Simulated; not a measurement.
# CHOSi (doublet): PBE, BLYP, r2SCAN, B97M-V, PBE0, B3LYP, wB97M-V, B2PLYP over vertical spin and charge gaps, def2-QZVPP, part 2 of 3

Gaussian basis; def2-QZVPP, all electrons in the functionals, frozen cores in the correlation of double hybrids and RPA. The steps go on from the part before.

## 14. B97M-V, charge 0, doublet

Input file in.yaml:

```yaml
crystal:
  periodic: [false, false, false]
  atoms:
    - {symbol: C, position_ang: [0.000000, -0.024020, 2.154831]}
    - {symbol: O, position_ang: [0.000000, 0.064782, 1.031260]}
    - {symbol: Si, position_ang: [0.000000, -0.078311, -1.463067]}
    - {symbol: H, position_ang: [0.000000, 1.439987, -1.279434]}
basis:
  gaussian: {orbitals: "def2-QZVPP.json"}
magnetization: {spin_polarized: true, initial_magnetization: 1}
hamiltonian: {xc: {name: B97M-V}}
```

The run is started by

```bash
$ dft run in.yaml --threads 1 --pin off --events-out ev --progress --plain --max-ram 2393MiB
```

Standard output (excerpt; [...] marks lines left out):

```text
Functional definition: B97M-V
  name "B97M-V"
  cite "Mardirossian & Head-Gordon, J. Chem. Phys. 142, 074111 (2015) doi:10.1063/1.4907719"
  cite "Becke, J. Chem. Phys. 107, 8554 (1997) doi:10.1063/1.475007"
  cite "Vydrov & Van Voorhis, J. Chem. Phys. 133, 244103 (2010) doi:10.1063/1.3521275"
  # Of w^i u^j: cxij and so on, Table III.
[...]
  gx(w, u) = cx00 + cx01*u + cx02*u^2 + (cx10 + cx11*u)*w
[...]
  gos(w, u) = cos00 + cos01*u + cos03*u^3 + cos10*w + cos32*w^3*u^2
[...]
      + integral(e_c_pw_mod_opposite_spin*gos(b97_w_opposite, b97_u_opposite)) + vv10(b, c)
764 factors; their error is unknown
[...]
mean field -10973.62109683 eV, -403.2731371208 hartree, gradient 2.0e-5 eV, S^2 0.755262; 3 other end points of the search recorded, 0 dependent functions left out
reference -10973.62115717 eV, -403.2731393384 hartree; 15, 14 occupied and 199, 200 virtual orbitals, 764 factors
Total energy: -10973.62115717 eV, -403.2731393384 hartree
```

Wall time 33 s (1 thread of Arm Neoverse V2, shared host); peak memory 0.49 GiB.

From the report: ⟨S²⟩ of the determinant 0.755 (pure doublet: 0.75).

## 15. B97M-V, charge 0, quartet

Changes to in.yaml since step 14:

```diff
@@ -9,3 +9,3 @@
   gaussian: {orbitals: "def2-QZVPP.json"}
-magnetization: {spin_polarized: true, initial_magnetization: 1}
+magnetization: {spin_polarized: true, initial_magnetization: 3}
 hamiltonian: {xc: {name: B97M-V}}
```

The command is unchanged.

Standard output (excerpt; [...] marks lines left out):

```text
Functional definition: B97M-V
  name "B97M-V"
  cite "Mardirossian & Head-Gordon, J. Chem. Phys. 142, 074111 (2015) doi:10.1063/1.4907719"
  cite "Becke, J. Chem. Phys. 107, 8554 (1997) doi:10.1063/1.475007"
  cite "Vydrov & Van Voorhis, J. Chem. Phys. 133, 244103 (2010) doi:10.1063/1.3521275"
  # Of w^i u^j: cxij and so on, Table III.
[...]
  gx(w, u) = cx00 + cx01*u + cx02*u^2 + (cx10 + cx11*u)*w
[...]
  gos(w, u) = cos00 + cos01*u + cos03*u^3 + cos10*w + cos32*w^3*u^2
[...]
      + integral(e_c_pw_mod_opposite_spin*gos(b97_w_opposite, b97_u_opposite)) + vv10(b, c)
764 factors; their error is unknown
[...]
mean field -10971.19087585 eV, -403.1838281473 hartree, gradient 2.9e-5 eV, S^2 3.752366; 0 other end points of the search recorded, 0 dependent functions left out
reference -10971.19093984 eV, -403.1838304989 hartree; 16, 13 occupied and 198, 201 virtual orbitals, 764 factors
Total energy: -10971.19093984 eV, -403.1838304989 hartree
```

Wall time 18 s (1 thread of Arm Neoverse V2, shared host); peak memory 0.33 GiB.

From the report: ⟨S²⟩ of the determinant 3.752 (pure quartet: 3.75).

From charge 0, doublet: +2.430 eV.

## 16. B97M-V, charge 1, singlet

Changes to in.yaml since step 15:

```diff
@@ -9,3 +9,4 @@
   gaussian: {orbitals: "def2-QZVPP.json"}
-magnetization: {spin_polarized: true, initial_magnetization: 3}
+total_charge: 1
+magnetization: {spin_polarized: true, initial_magnetization: 0}
 hamiltonian: {xc: {name: B97M-V}}
```

The command is unchanged.

Standard output (excerpt; [...] marks lines left out):

```text
Functional definition: B97M-V
  name "B97M-V"
  cite "Mardirossian & Head-Gordon, J. Chem. Phys. 142, 074111 (2015) doi:10.1063/1.4907719"
  cite "Becke, J. Chem. Phys. 107, 8554 (1997) doi:10.1063/1.475007"
  cite "Vydrov & Van Voorhis, J. Chem. Phys. 133, 244103 (2010) doi:10.1063/1.3521275"
  # Of w^i u^j: cxij and so on, Table III.
[...]
  gx(w, u) = cx00 + cx01*u + cx02*u^2 + (cx10 + cx11*u)*w
[...]
  gos(w, u) = cos00 + cos01*u + cos03*u^3 + cos10*w + cos32*w^3*u^2
[...]
      + integral(e_c_pw_mod_opposite_spin*gos(b97_w_opposite, b97_u_opposite)) + vv10(b, c)
764 factors; their error is unknown
[...]
mean field -10966.00195672 eV, -402.9931388865 hartree, gradient 4.7e-5 eV, S^2 0.000000; 1 other end points of the search recorded, 0 dependent functions left out
reference -10966.00201637 eV, -402.9931410783 hartree; 14, 14 occupied and 200, 200 virtual orbitals, 764 factors
Total energy: -10966.00201637 eV, -402.9931410783 hartree
```

Wall time 16 s (1 thread of Arm Neoverse V2, shared host); peak memory 0.33 GiB.

From the report: ⟨S²⟩ of the determinant 0.000 (pure singlet: 0.00).

From charge 0, doublet: +7.619 eV.

## 17. B97M-V, charge 1, triplet

Changes to in.yaml since step 16:

```diff
@@ -10,3 +10,3 @@
 total_charge: 1
-magnetization: {spin_polarized: true, initial_magnetization: 0}
+magnetization: {spin_polarized: true, initial_magnetization: 2}
 hamiltonian: {xc: {name: B97M-V}}
```

Same command.

Standard output (excerpt; [...] marks lines left out):

```text
Functional definition: B97M-V
  name "B97M-V"
  cite "Mardirossian & Head-Gordon, J. Chem. Phys. 142, 074111 (2015) doi:10.1063/1.4907719"
  cite "Becke, J. Chem. Phys. 107, 8554 (1997) doi:10.1063/1.475007"
  cite "Vydrov & Van Voorhis, J. Chem. Phys. 133, 244103 (2010) doi:10.1063/1.3521275"
  # Of w^i u^j: cxij and so on, Table III.
[...]
  gx(w, u) = cx00 + cx01*u + cx02*u^2 + (cx10 + cx11*u)*w
[...]
  gos(w, u) = cos00 + cos01*u + cos03*u^3 + cos10*w + cos32*w^3*u^2
[...]
      + integral(e_c_pw_mod_opposite_spin*gos(b97_w_opposite, b97_u_opposite)) + vv10(b, c)
764 factors; their error is unknown
[...]
mean field -10963.85668075 eV, -402.9143014486 hartree, gradient 3.2e-5 eV, S^2 2.004017; 5 other end points of the search recorded, 0 dependent functions left out
reference -10963.85674857 eV, -402.9143039409 hartree; 15, 13 occupied and 199, 201 virtual orbitals, 764 factors
Total energy: -10963.85674857 eV, -402.9143039409 hartree
```

It took 55 s on 1 thread of Arm Neoverse V2, shared host; peak memory 0.53 GiB.

From the report: ⟨S²⟩ of the determinant 2.004 (pure triplet: 2.00).

From charge 0, doublet: +9.764 eV.

## 18. PBE0, charge 0, doublet

Changes to in.yaml since step 17:

```diff
@@ -9,4 +9,4 @@
   gaussian: {orbitals: "def2-QZVPP.json"}
-total_charge: 1
-magnetization: {spin_polarized: true, initial_magnetization: 2}
-hamiltonian: {xc: {name: B97M-V}}
+magnetization: {spin_polarized: true, initial_magnetization: 1}
+hamiltonian: {xc: {name: PBE0}}
+output: {orbitals: {seedname: orbitals}}
```

Launched as before.

Standard output (excerpt; [...] marks lines left out):

```text
Functional definition: PBE0
  name "PBE0"
  cite "Adamo & Barone, J. Chem. Phys. 110, 6158 (1999) doi:10.1063/1.478522"
  cite "Perdew, Burke & Ernzerhof, Phys. Rev. Lett. 77, 3865 (1996) doi:10.1103/PhysRevLett.77.3865"
  parent pbe
[...]
784 factors; their error is unknown
[...]
mean field -10969.29381332 eV, -403.1141123852 hartree, gradient 3.7e-5 eV, S^2 0.758460; 3 other end points of the search recorded, 0 dependent functions left out
reference -10969.29384526 eV, -403.1141135590 hartree; 15, 14 occupied and 199, 200 virtual orbitals, 784 factors
Total energy: -10969.29384526 eV, -403.1141135590 hartree
```

Run time: 9 s. Hardware: 1 thread of Arm Neoverse V2, shared host; peak memory 0.4 GiB.

From the report: ⟨S²⟩ of the determinant 0.758 (pure doublet: 0.75).

## 19. PBE0, charge 0, quartet

Changes to in.yaml since step 18:

```diff
@@ -9,3 +9,3 @@
   gaussian: {orbitals: "def2-QZVPP.json"}
-magnetization: {spin_polarized: true, initial_magnetization: 1}
+magnetization: {spin_polarized: true, initial_magnetization: 3}
 hamiltonian: {xc: {name: PBE0}}
```

The command is unchanged.

Standard output (excerpt; [...] marks lines left out):

```text
Functional definition: PBE0
  name "PBE0"
  cite "Adamo & Barone, J. Chem. Phys. 110, 6158 (1999) doi:10.1063/1.478522"
  cite "Perdew, Burke & Ernzerhof, Phys. Rev. Lett. 77, 3865 (1996) doi:10.1103/PhysRevLett.77.3865"
  parent pbe
[...]
784 factors; their error is unknown
[...]
mean field -10967.08651458 eV, -403.0329956527 hartree, gradient 8.3e-5 eV, S^2 3.751631; 0 other end points of the search recorded, 0 dependent functions left out
reference -10967.08654785 eV, -403.0329968753 hartree; 16, 13 occupied and 198, 201 virtual orbitals, 784 factors
Total energy: -10967.08654785 eV, -403.0329968753 hartree
```

Wall time 6.5 s (1 thread of Arm Neoverse V2, shared host); peak memory 0.4 GiB.

From the report: ⟨S²⟩ of the determinant 3.752 (pure quartet: 3.75).

From charge 0, doublet: +2.207 eV.

## 20. PBE0, charge 1, singlet

Changes to in.yaml since step 19:

```diff
@@ -9,3 +9,4 @@
   gaussian: {orbitals: "def2-QZVPP.json"}
-magnetization: {spin_polarized: true, initial_magnetization: 3}
+total_charge: 1
+magnetization: {spin_polarized: true, initial_magnetization: 0}
 hamiltonian: {xc: {name: PBE0}}
```

The command is unchanged.

Standard output (excerpt; [...] marks lines left out):

```text
Functional definition: PBE0
  name "PBE0"
  cite "Adamo & Barone, J. Chem. Phys. 110, 6158 (1999) doi:10.1063/1.478522"
  cite "Perdew, Burke & Ernzerhof, Phys. Rev. Lett. 77, 3865 (1996) doi:10.1103/PhysRevLett.77.3865"
  parent pbe
[...]
784 factors; their error is unknown
[...]
mean field -10961.61567966 eV, -402.8319461775 hartree, gradient 2.9e-5 eV, S^2 0.000000; 2 other end points of the search recorded, 0 dependent functions left out
reference -10961.61571111 eV, -402.8319473333 hartree; 14, 14 occupied and 200, 200 virtual orbitals, 784 factors
Total energy: -10961.61571111 eV, -402.8319473333 hartree
```

It took 8.5 s on 1 thread of Arm Neoverse V2, shared host; peak memory 0.4 GiB.

From the report: ⟨S²⟩ of the determinant 0.000 (pure singlet: 0.00).

From charge 0, doublet: +7.678 eV.

## 21. PBE0, charge 1, triplet

Changes to in.yaml since step 20:

```diff
@@ -10,3 +10,3 @@
 total_charge: 1
-magnetization: {spin_polarized: true, initial_magnetization: 0}
+magnetization: {spin_polarized: true, initial_magnetization: 2}
 hamiltonian: {xc: {name: PBE0}}
```

The command is unchanged.

Standard output (excerpt; [...] marks lines left out):

```text
Functional definition: PBE0
  name "PBE0"
  cite "Adamo & Barone, J. Chem. Phys. 110, 6158 (1999) doi:10.1063/1.478522"
  cite "Perdew, Burke & Ernzerhof, Phys. Rev. Lett. 77, 3865 (1996) doi:10.1103/PhysRevLett.77.3865"
  parent pbe
[...]
784 factors; their error is unknown
[...]
mean field -10959.68484805 eV, -402.7609894245 hartree, gradient 2.5e-5 eV, S^2 2.006011; 1 other end points of the search recorded, 0 dependent functions left out
reference -10959.68488379 eV, -402.7609907381 hartree; 15, 13 occupied and 199, 201 virtual orbitals, 784 factors
Total energy: -10959.68488379 eV, -402.7609907381 hartree
```

Wall time 8.5 s (1 thread of Arm Neoverse V2, shared host); peak memory 0.4 GiB.

From the report: ⟨S²⟩ of the determinant 2.006 (pure triplet: 2.00).

From charge 0, doublet: +9.609 eV.

## 22. B3LYP, charge 0, doublet

Changes to in.yaml since step 21:

```diff
@@ -9,5 +9,3 @@
   gaussian: {orbitals: "def2-QZVPP.json"}
-total_charge: 1
-magnetization: {spin_polarized: true, initial_magnetization: 2}
-hamiltonian: {xc: {name: PBE0}}
-output: {orbitals: {seedname: orbitals}}
+magnetization: {spin_polarized: true, initial_magnetization: 1}
+hamiltonian: {xc: {name: B3LYP}}
```

The command is unchanged.

Standard output (excerpt; [...] marks lines left out):

```text
Functional definition: B3LYP
  name "B3LYP"
  cite "Stephens, Devlin, Chabalowski & Frisch, J. Phys. Chem. 98, 11623 (1994) doi:10.1021/j100096a001"
  cite "Becke, Phys. Rev. A 38, 3098 (1988) doi:10.1103/PhysRevA.38.3098"
  cite "Lee, Yang & Parr, Phys. Rev. B 37, 785 (1988) doi:10.1103/PhysRevB.37.785"
  cite "Vosko, Wilk & Nusair, Can. J. Phys. 58, 1200 (1980) doi:10.1139/p80-159"
[...]
779 factors; their error is unknown
[...]
mean field -10976.93873676 eV, -403.3950581397 hartree, gradient 2.1e-5 eV, S^2 0.755606; 1 other end points of the search recorded, 0 dependent functions left out
reference -10976.93896834 eV, -403.3950666502 hartree; 15, 14 occupied and 199, 200 virtual orbitals, 779 factors
Total energy: -10976.93896834 eV, -403.3950666502 hartree
```

Wall time 9 s (1 thread of Arm Neoverse V2, shared host); peak memory 0.4 GiB.

From the report: ⟨S²⟩ of the determinant 0.756 (pure doublet: 0.75).

## 23. B3LYP, charge 0, quartet

Changes to in.yaml since step 22:

```diff
@@ -9,3 +9,3 @@
   gaussian: {orbitals: "def2-QZVPP.json"}
-magnetization: {spin_polarized: true, initial_magnetization: 1}
+magnetization: {spin_polarized: true, initial_magnetization: 3}
 hamiltonian: {xc: {name: B3LYP}}
```

Launched as before.

Standard output (excerpt; [...] marks lines left out):

```text
Functional definition: B3LYP
  name "B3LYP"
  cite "Stephens, Devlin, Chabalowski & Frisch, J. Phys. Chem. 98, 11623 (1994) doi:10.1021/j100096a001"
  cite "Becke, Phys. Rev. A 38, 3098 (1988) doi:10.1103/PhysRevA.38.3098"
  cite "Lee, Yang & Parr, Phys. Rev. B 37, 785 (1988) doi:10.1103/PhysRevB.37.785"
  cite "Vosko, Wilk & Nusair, Can. J. Phys. 58, 1200 (1980) doi:10.1139/p80-159"
[...]
779 factors; their error is unknown
[...]
mean field -10974.41879630 eV, -403.3024520359 hartree, gradient 1.3e-5 eV, S^2 3.751760; 0 other end points of the search recorded, 0 dependent functions left out
reference -10974.41902084 eV, -403.3024602875 hartree; 16, 13 occupied and 198, 201 virtual orbitals, 779 factors
Total energy: -10974.41902084 eV, -403.3024602875 hartree
```

It took 7 s on 1 thread of Arm Neoverse V2, shared host; peak memory 0.39 GiB.

From the report: ⟨S²⟩ of the determinant 3.752 (pure quartet: 3.75).

From charge 0, doublet: +2.520 eV.

## 24. B3LYP, charge 1, singlet

Changes to in.yaml since step 23:

```diff
@@ -9,3 +9,4 @@
   gaussian: {orbitals: "def2-QZVPP.json"}
-magnetization: {spin_polarized: true, initial_magnetization: 3}
+total_charge: 1
+magnetization: {spin_polarized: true, initial_magnetization: 0}
 hamiltonian: {xc: {name: B3LYP}}
```

The command is unchanged.

Standard output (excerpt; [...] marks lines left out):

```text
Functional definition: B3LYP
  name "B3LYP"
  cite "Stephens, Devlin, Chabalowski & Frisch, J. Phys. Chem. 98, 11623 (1994) doi:10.1021/j100096a001"
  cite "Becke, Phys. Rev. A 38, 3098 (1988) doi:10.1103/PhysRevA.38.3098"
  cite "Lee, Yang & Parr, Phys. Rev. B 37, 785 (1988) doi:10.1103/PhysRevB.37.785"
  cite "Vosko, Wilk & Nusair, Can. J. Phys. 58, 1200 (1980) doi:10.1139/p80-159"
[...]
779 factors; their error is unknown
[...]
mean field -10969.33810638 eV, -403.1157401250 hartree, gradient 6.5e-5 eV, S^2 0.000000; 1 other end points of the search recorded, 0 dependent functions left out
reference -10969.33834632 eV, -403.1157489429 hartree; 14, 14 occupied and 200, 200 virtual orbitals, 779 factors
Total energy: -10969.33834632 eV, -403.1157489429 hartree
```

It took 7.5 s on 1 thread of Arm Neoverse V2, shared host; peak memory 0.4 GiB.

From the report: ⟨S²⟩ of the determinant 0.000 (pure singlet: 0.00).

From charge 0, doublet: +7.601 eV.

[end of part 2 of 3]
